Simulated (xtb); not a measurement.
A run for xtb: GFN2-xTB on P2, a point of a bond scan (R = 1.512 Å).

```
$ xtb mol.xyz --gfn 2 --sp --chrg 0 --uhf 0
2

P     -0.00000000    -0.00000000    -0.94474718
P      0.00000000     0.00000000     0.56684831
```

Output:

```
[...]
           -------------------------------------------------
          |                Calculation Setup                |
           -------------------------------------------------



           -------------------------------------------------
          |                 G F N 2 - x T B                 |
           -------------------------------------------------

        Reference                      10.1021/acs.jctc.8b01176
      * Hamiltonian:
        H0-scaling (s, p, d)           1.850000    2.230000    2.230000
        zeta-weighting                 0.500000
      * Dispersion:
        s8                             2.700000
        a1                             0.520000
        a2                             5.000000
        s9                             5.000000
      * Repulsion:
        kExp                           1.500000    1.000000
        rExp                           1.000000
      * Coulomb:
        alpha                          2.000000
        third order                    shell-resolved
        anisotropic                    true
        a3                             3.000000
        a5                             4.000000
        cn-shift                       1.200000
        cn-exp                         4.000000
        max-rad                        5.000000


          ...................................................
          :                      SETUP                      :
          :.................................................:
          :  # basis functions                  20          :
          :  # atomic orbitals                  18          :
          :  # shells                            6          :
          :  # electrons                        10          :
          :  max. iterations                   250          :
          :  Hamiltonian                  GFN2-xTB          :
          :  restarted?                      false          :
          :  GBSA solvation                  false          :
          :  PC potential                    false          :
          :  electronic temp.          300.0000000     K    :
          :  accuracy                    1.0000000          :
          :  -> integral cutoff          0.2500000E+02      :
          :  -> integral neglect         0.1000000E-07      :
          :  -> SCF convergence          0.1000000E-05 Eh   :
          :  -> wf. convergence          0.1000000E-03 e    :
          :  Broyden damping             0.4000000          :
          :  net charge                          0          :
          :  unpaired electrons                  0          :
          ...................................................

 iter      E             dE          RMSdq      gap      omega  full diag
   1     -5.1400001 -0.514000E+01  0.184E+01    3.88       0.0  T
   2     -5.1423925 -0.239245E-02  0.118E+01    3.81       1.0  T
   3     -5.1424394 -0.469065E-04  0.151E+00    3.79       1.0  T
   4     -5.1424535 -0.140669E-04  0.988E-02    3.79       1.0  T
   5     -5.1424535 -0.297761E-08  0.683E-03    3.79      10.4  T
   6     -5.1424535 -0.173133E-09  0.488E-05    3.79    1448.8  T
   7     -5.1424535  0.444089E-14  0.290E-05    3.79    2436.5  T

   *** convergence criteria satisfied after 7 iterations ***

         #    Occupation            Energy/Eh            Energy/eV
      -------------------------------------------------------------
         1        2.0000           -0.6967271             -18.9589
         2        2.0000           -0.5417837             -14.7427
         3        2.0000           -0.4258049             -11.5867
         4        2.0000           -0.4258049             -11.5867
         5        2.0000           -0.3829750             -10.4213 (HOMO)
         6                         -0.2435969              -6.6286 (LUMO)
         7                         -0.2435969              -6.6286
         8                         -0.0294444              -0.8012
         9                         -0.0294444              -0.8012
        10                         -0.0003483              -0.0095
       ...                                ...                  ...
        18                          6.0044804             163.3902
      -------------------------------------------------------------
                  HL-Gap            0.1393781 Eh            3.7927 eV
             Fermi-level           -0.3132859 Eh           -8.5249 eV

 SCC (total)                   0 d,  0 h,  0 min,  0.003 sec
 SCC setup                      ...        0 min,  0.000 sec (  3.852%)
 Dispersion                     ...        0 min,  0.000 sec (  0.970%)
 classical contributions        ...        0 min,  0.000 sec (  0.900%)
 integral evaluation            ...        0 min,  0.000 sec ( 18.220%)
 iterations                     ...        0 min,  0.001 sec ( 53.961%)
 molecular gradient             ...        0 min,  0.000 sec ( 17.094%)
 printout                       ...        0 min,  0.000 sec (  4.535%)

         :::::::::::::::::::::::::::::::::::::::::::::::::::::
         ::                     SUMMARY                     ::
         :::::::::::::::::::::::::::::::::::::::::::::::::::::
         :: total energy              -4.599047180920 Eh    ::
         :: gradient norm              2.357596706060 Eh/a0 ::
         :: HOMO-LUMO gap              3.792670521560 eV    ::
         ::.................................................::
         :: SCC energy                -5.142453497471 Eh    ::
         :: -> isotropic ES            0.000125868477 Eh    ::
         :: -> anisotropic ES          0.000366095027 Eh    ::
         :: -> anisotropic XC          0.002345270774 Eh    ::
         :: -> dispersion             -0.001113432669 Eh    ::
         :: repulsion energy           0.543406316550 Eh    ::
         :: add. restraining           0.000000000000 Eh    ::
         :: total charge              -0.000000000000 e     ::
         :::::::::::::::::::::::::::::::::::::::::::::::::::::

           -------------------------------------------------
          |                Property Printout                |
           -------------------------------------------------

    * Orbital Energies and Occupations

         #    Occupation            Energy/Eh            Energy/eV
      -------------------------------------------------------------
         1        2.0000           -0.6967271             -18.9589
         2        2.0000           -0.5417837             -14.7427
         3        2.0000           -0.4258049             -11.5867
         4        2.0000           -0.4258049             -11.5867
         5        2.0000           -0.3829750             -10.4213 (HOMO)
         6                         -0.2435969              -6.6286 (LUMO)
         7                         -0.2435969              -6.6286
         8                         -0.0294444              -0.8012
         9                         -0.0294444              -0.8012
        10                         -0.0003483              -0.0095
        11                          0.0583140               1.5868
        12                          0.0583140               1.5868
        13                          0.0895973               2.4381
        14                          0.0895973               2.4381
        15                          0.1124079               3.0588
        16                          0.5985286              16.2868
       ...                                ...                  ...
        18                          6.0044804             163.3902
      -------------------------------------------------------------
                  HL-Gap            0.1393781 Eh            3.7927 eV
             Fermi-level           -0.3132859 Eh           -8.5249 eV

     #   Z          covCN         q      C6AA      α(0)
Note: The following floating-point exceptions are signalling: IEEE_DENORMAL
normal termination of xtb
     1  15 P        0.981    -0.000   187.059    25.419
     2  15 P        0.981     0.000   187.059    25.419

 Mol. C6AA /au·bohr⁶  :        748.234115
 Mol. C8AA /au·bohr⁸  :      41451.971488
 Mol. α(0) /au        :         50.838448


Wiberg/Mayer (AO) data.
largest (>0.10) Wiberg bond orders for each atom

 ---------------------------------------------------------------------------
     #   Z sym  total        # sym  WBO       # sym  WBO       # sym  WBO
 ---------------------------------------------------------------------------
     1  15 P    3.215 --     2 P    3.215
     2  15 P    3.215 --     1 P    3.215
 ---------------------------------------------------------------------------

Topologies differ in total number of bonds
Writing topology from bond orders to xtbtopo.mol

molecular dipole:
                 x           y           z       tot (Debye)
 q only:        0.000       0.000       0.000
   full:       -0.000       0.000       0.000       0.000
molecular quadrupole (traceless):
                xx          xy          yy          xz          yz          zz
 q only:        0.000       0.000       0.000       0.000       0.000      -0.000
  q+dip:        0.310       0.000       0.310       0.000       0.000      -0.619
   full:        1.776      -0.000       1.776      -0.000       0.000      -3.552


           -------------------------------------------------
          | TOTAL ENERGY               -4.599047180920 Eh   |
          | GRADIENT NORM               2.357596706060 Eh/α |
          | HOMO-LUMO GAP               3.792670521560 eV   |
           -------------------------------------------------

------------------------------------------------------------------------
------------------------------------------------------------------------
 total:
 SCF:
```

The run finished.

Cost: about 0.05 core-seconds (a rough figure).
